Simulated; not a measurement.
# Enthalpy of formation of some carbides

Method: RPBE in the unnamed code (PAW). References are measured values at room or unstated temperature, uncorrected unless marked, so that the deviations hold thermal and zero-point effects besides the level's error.

Values in eV/atom.

```json
[
 {"solid": "hexagonal WC", "reference": "-0.210", "RPBE": "-0.102", "deviation (eV/atom)": "+0.108"},
 {"solid": "rock-salt HfC", "reference": "-1.171", "RPBE": "-0.874", "deviation (eV/atom)": "+0.297"},
 {"solid": "Al4C3 (R-3m, No. 166)", "reference": "-0.319", "RPBE": "-0.065", "deviation (eV/atom)": "+0.254"},
 {"solid": "rock-salt TaC", "reference": "-0.747", "RPBE": "-0.555", "deviation (eV/atom)": "+0.192"},
 {"solid": "rock-salt ZrC", "reference": "-1.019", "RPBE": "-0.820", "deviation (eV/atom)": "+0.199"},
 {"solid": "rock-salt NbC", "reference": "-0.733", "RPBE": "-0.505", "deviation (eV/atom)": "+0.228"},
 {"solid": "rock-salt TiC", "reference": "-0.956", "RPBE": "-0.779", "deviation (eV/atom)": "+0.177"}
]
```

Over these 7 solids the mean deviation is +0.208 eV/atom, the mean absolute deviation 0.208 eV/atom (median 0.199 eV/atom), and the worst case rock-salt HfC at +0.297 eV/atom; the value is above the reference in 7 of 7 cases.

Spin–orbit coupling is left out, also for the solids with elements from indium on (hexagonal WC, rock-salt HfC, rock-salt TaC); its size isn't shown.

Formation is from the elements' reference phases, gases as molecules.

Differences are worked out from the printed values.

Each level is taken at its own relaxed cell. The unnamed code's density-functional and Hartree–Fock values are scalar-relativistic unless marked +SOC, with PAW data made under PBE.

The unnamed code's runs of these crystals have no spin polarisation.

Not in this set, of the carbides with a reference value in our tables and a result at some level: 14 for a reference of another kind, counted apart; 6 for no value at RPBE (not run, a failed fit, an unstable or unbound cell, or a value held back for tests); 1 for sources at odds; 1 for a run that ended without the magnetic order (RPBE). These can be a level's best or worst cases. At least 3 more with a reference value are held back for tests. Solids without a released value at any level aren't counted. Sums of energies from LAMMPS, tight-binding programs and other DFT programs aren't taken. Layered and molecular crystals are counted apart.

References as tabulated in Wang et al. (2021), doi:10.1038/s41598-021-94550-5.

The unnamed code is a first-principles code.
